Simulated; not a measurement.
# SiCl+ (triplet): one geometry, many settings

What do other methods and options give for SiCl+ (triplet) at this geometry, and how long do they take?

Program: an electronic-structure code, Gaussian basis. Level of theory: the settings change from run to run. These are calculated values, not measurements.

11 further runs of the same task are left out: 2 that didn't finish, 9 set aside as unsound or not needed. Runs told in other sessions of the task aren't counted.

## 1. The geometry

The geometry is a PBE0/def2-TZVP stationary point (not a proven minimum) of the parent state, kept for this charge and spin.

2 atoms, charge 1, spin multiplicity 3.

Atoms are counted from 1 here; the program's logs count them from 0.

Bond lengths: Si1–Cl2 2.058 Å.

## 2. HF (ROHF)/6-31G*

in.yaml reads:

```yaml
crystal:
  periodic: [false, false, false]
  atoms:
    - {symbol: Si, position_ang: [0.000000, 0.000000, 0.000000]}
    - {symbol: Cl, position_ang: [0.000000, 0.000000, 2.057900]}
basis:
  gaussian: {orbitals: "6-31G*"}
total_charge: 1
magnetization: {spin_polarized: false, initial_magnetization: 2}
hamiltonian: {xc: hf}
output: {orbitals: {seedname: orbitals}}
```

Started as:

```
> dft run in.yaml --threads 1 --pin off --events-out ev --progress --plain --max-ram 2393MiB
```

Standard output:

```text
Functional definition: HF
  name "HF"
  cite "Fock, Z. Phys. 61, 126 (1930) doi:10.1007/BF01340294"
  parent pbe
  exchange = exact_x
  correlation = 0
329 factors; integrals over basis functions are off by at most 1.1e-3 eV
mean field evaluation 1: about -20351.6499 eV, gradient 2.2e1 eV
mean field evaluation 2: about -20351.6889 eV, gradient 2.2e1 eV
mean field evaluation 4: about -20354.1643 eV, gradient 2.3e0 eV
mean field evaluation 8: about -20354.2984 eV, gradient 3.8e-1 eV
mean field evaluation 16: about -20325.1006 eV, gradient 1.0e2 eV
mean field evaluation 32: about -20352.9480 eV, gradient 7.5e-2 eV
mean field evaluation 64: about -20354.3009 eV, gradient 1.6e-5 eV
mean field -20354.30091580 eV, -748.0067620151 hartree, gradient 1.6e-5 eV, S^2 2.000000; 0 other end points of the search recorded, 0 dependent functions left out
reference -20354.30091580 eV, -748.0067620151 hartree; 16, 14 occupied and 22, 24 virtual orbitals, 329 factors
Total energy: -20354.30091580 eV, -748.0067620151 hartree
```

Run time: 0.24 s. Hardware: 1 thread of Arm Neoverse V2, shared host.

## 3. CASSCF(14,9)/6-31G

in.yaml reads:

```yaml
crystal:
  periodic: [false, false, false]
  atoms:
    - {symbol: Si, position_ang: [0.000000, 0.000000, 0.000000]}
    - {symbol: Cl, position_ang: [0.000000, 0.000000, 2.057900]}
basis:
  gaussian: {orbitals: 6-31G}
total_charge: 1
magnetization: {spin_polarized: false, initial_magnetization: 2}
correlation: {active_space: {window: {electrons: 14, orbitals: 9}, states: [{multiplicity: 3, weights: [1, 1]}, {multiplicity: 5, weights: [1]}]}}
scf: {lower_state_search: off}
```

Same command.

Standard output, cut to the lines that bear on the results:

```text
Functional definition: HF
  name "HF"
  cite "Fock, Z. Phys. 61, 126 (1930) doi:10.1007/BF01340294"
  parent pbe
[...]
494 factors; integrals over basis functions are off by at most 5.0e-8 eV
[...]
mean field -20352.96092991 eV, -747.9575184417 hartree, gradient 2.2e-6 eV, S^2 2.000000; 0 other end points of the search recorded, 0 dependent functions left out
reference -20352.96092991 eV, -747.9575184417 hartree; 16, 14 occupied and 10, 12 virtual orbitals, 494 factors
state -20353.26039917 eV, -747.9685237339 hartree
state -20353.25632849 eV, -747.9683741393 hartree
state -20349.90850171 eV, -747.8453437746 hartree
Total energy: -20352.14174312 eV, -747.9274138826 hartree
Checks for a lower state left out: stability, starts, cluster_reference, orbital_swaps, neighbouring_geometries, increment
```

It took 0.48 s on 1 thread of Arm Neoverse V2, shared host.

From the report: 1,296 determinants; active occupations (of the averaged states) 2.00, 2.00, 2.00, 1.97, 1.94, 1.65, 1.05, 0.70, 0.69.

## 4. MP2 on ROHF/6-31G

in.yaml reads:

```yaml
crystal:
  periodic: [false, false, false]
  atoms:
    - {symbol: Si, position_ang: [0.000000, 0.000000, 0.000000]}
    - {symbol: Cl, position_ang: [0.000000, 0.000000, 2.057900]}
basis:
  gaussian: {orbitals: 6-31G, point_charges: [{charge: 0.50, position_ang: [4.340, -0.809, -0.673]}]}
total_charge: 1
magnetization: {spin_polarized: false, initial_magnetization: 2}
correlation: {method: mp2, electrons: valence}
output: {forces: true}
```

Launched as before.

Standard output, cut to the lines that bear on the results:

```text
Functional definition: HF
  name "HF"
  cite "Fock, Z. Phys. 61, 126 (1930) doi:10.1007/BF01340294"
  parent pbe
[...]
280 factors; integrals over basis functions are off by at most 1.1e-4 eV
[...]
mean field -20351.40103826 eV, -747.9001934809 hartree, gradient 5.0e-7 eV, S^2 2.000000; 13 other end points of the search recorded, 0 dependent functions left out
[...]
10 core orbitals not correlated: weight in the atoms' cores, before any rotation towards them, 1.000 or more for the frozen orbitals, at most 0.000 for the correlated occupied ones
reference -20351.40103826 eV, -747.9001934809 hartree; 6, 4 occupied and 10, 12 virtual orbitals, 280 factors
second order -1.74611247 eV of doubles, -0.04029366 eV of singles
[...]
Total energy: -20353.18744439 eV, -747.9658426952 hartree
Atom 0 at     0.000000     0.000000     0.000000 Å, force    -0.306935     0.057214    -1.864021 eV/Å
Atom 1 at     0.000000     0.000000     2.057900 Å, force     0.004774    -0.000890     1.908613 eV/Å
Dipole moment:    -0.050925     0.009493    -0.969736 e Å
```

Wall time 0.99 s (1 thread of Arm Neoverse V2, shared host).

## 5. NEVPT4(SD)(2,4)/cc-pVDZ

in.yaml reads:

```yaml
crystal:
  periodic: [false, false, false]
  atoms:
    - {symbol: Si, position_ang: [0.000000, 0.000000, 0.000000]}
    - {symbol: Cl, position_ang: [0.000000, 0.000000, 2.057900]}
basis:
  gaussian: {orbitals: cc-pVDZ, fitting: {mean_field: def2-universal-jkfit}}
total_charge: 1
magnetization: {spin_polarized: false, initial_magnetization: 2}
correlation: {method: fic_nevpt4_sd, electrons: outside_noble_gas, active_space: {window: {electrons: 2, orbitals: 4}, states: [{multiplicity: 3, weights: [1, 0.5]}], root: 0}}
```

The command is unchanged.

Standard output, cut to the lines that bear on the results:

```text
Functional definition: HF
  name "HF"
  cite "Fock, Z. Phys. 61, 126 (1930) doi:10.1007/BF01340294"
  parent pbe
[...]
256 factors; integrals over basis functions are off by at most 1.8e-2 eV
[...]
mean field -20355.42737440 eV, -748.0481586050 hartree, gradient 2.3e-6 eV, S^2 2.000000; 10 other end points of the search recorded, 0 dependent functions left out
reference -20355.42737440 eV, -748.0481586050 hartree; 16, 14 occupied and 20, 22 virtual orbitals, 256 factors
state -20355.43565243 eV, -748.0484628168 hartree
state -20355.37359442 eV, -748.0461822273 hartree
state -20355.43565243 eV, -748.0484628168 hartree; corrected -20360.78730190 eV, -748.2451323076 hartree
state -20355.37359442 eV, -748.0461822273 hartree; corrected -20360.78639675 eV, -748.2450990439 hartree
Total energy: -20360.78730190 eV, -748.2451323076 hartree
```

It took 2.4 s on 1 thread of Arm Neoverse V2, shared host.

From the report: 8 determinants; active occupations (of the averaged states) 1.00, 0.67, 0.33, 0.00.

## 6. CCSD(T) on ROHF/cc-pVTZ-DK

in.yaml reads:

```yaml
crystal:
  periodic: [false, false, false]
  atoms:
    - {symbol: Si, position_ang: [0.000000, 0.000000, 0.000000]}
    - {symbol: Cl, position_ang: [0.000000, 0.000000, 2.057900]}
basis:
  gaussian: {orbitals: cc-pVTZ-DK, point_charges: [{charge: -1.00, position_ang: [2.842, -0.454, 0.975]}]}
total_charge: 1
magnetization: {spin_polarized: false, initial_magnetization: 2}
correlation: {method: ccsd_t, electrons: outside_noble_gas}
accuracy: high
scf: {lower_state_search: off}
output: {forces: true}
```

Same command.

Standard output, cut to the lines that bear on the results:

```text
Functional definition: HF
  name "HF"
  cite "Fock, Z. Phys. 61, 126 (1930) doi:10.1007/BF01340294"
  parent pbe
[...]
935 factors; integrals over basis functions are off by at most 3.5e-9 eV
[...]
mean field -20416.05236304 eV, -750.2760858443 hartree, gradient 3.4e-8 eV, S^2 2.000000; 0 other end points of the search recorded, 0 dependent functions left out
10 core orbitals not correlated: weight in the atoms' cores, before any rotation towards them, 1.000 or more for the frozen orbitals, at most 0.000 for the correlated occupied ones
reference -20416.05236304 eV, -750.2760858443 hartree; 6, 4 occupied and 52, 54 virtual orbitals, 935 factors
second order -6.25309228 eV of doubles, -0.04567051 eV of singles
cycle   1  -6.68902817 eV  change   -3.9e-1 eV  update   7.5e-2
[...]
cycle  29  -6.98378946 eV  change  -8.2e-11 eV  update   1.0e-9
perturbative correction -0.34751238 eV, -0.0127708445 hartree
[...]
Total energy: -20423.38366488 eV, -750.5455062177 hartree
Relativity: scalar
Atom 0 at     0.000000     0.000000     0.000000 Å, force     1.725517    -0.275646     1.578945 eV/Å
Atom 1 at     0.000000     0.000000     2.057900 Å, force     0.093787    -0.014982    -1.022711 eV/Å
Dipole moment:     0.332438    -0.053106    -0.773355 e Å
Checks for a lower state left out: starts, cluster_reference, orbital_swaps, neighbouring_geometries, increment
```

Run time: 23 s. Hardware: 1 thread of Arm Neoverse V2, shared host; peak memory 0.43 GiB.

From the report: correlation -7.3313 eV; T1 0.036; largest double amplitude 0.06.

## 7. The runs in one table

```tsv
level	correlated	functions	energy (eV)	time
HF (ROHF)/6-31G*		38	-20354.3009	0.24 s
CASSCF(14,9)/6-31G (mean of several states)		26	-20352.1417	0.48 s
MP2 on ROHF/6-31G (beside a point charge)	valence	26	-20353.1874	0.99 s
NEVPT4(SD)(2,4)/cc-pVDZ (lowest root of an average)	outside noble gas	36	-20360.7873	2.4 s
CCSD(T) on ROHF/cc-pVTZ-DK (beside a point charge)	outside noble gas	68	-20423.3837	23 s
```

## 8. Outcome

```
quantity                                                     value
    runs                                                         5
quickest                                  HF (ROHF)/6-31G*, 0.24 s
 slowest  CCSD(T) on ROHF/cc-pVTZ-DK (beside a point charge), 23 s
```

In words: Total energies in different bases, with other cores or another treatment of relativity can't be set against each other. CCSD(T) on ROHF/cc-pVTZ-DK (beside a point charge) took 96 times as long as HF (ROHF)/6-31G*; the jobs differ in more than the method.
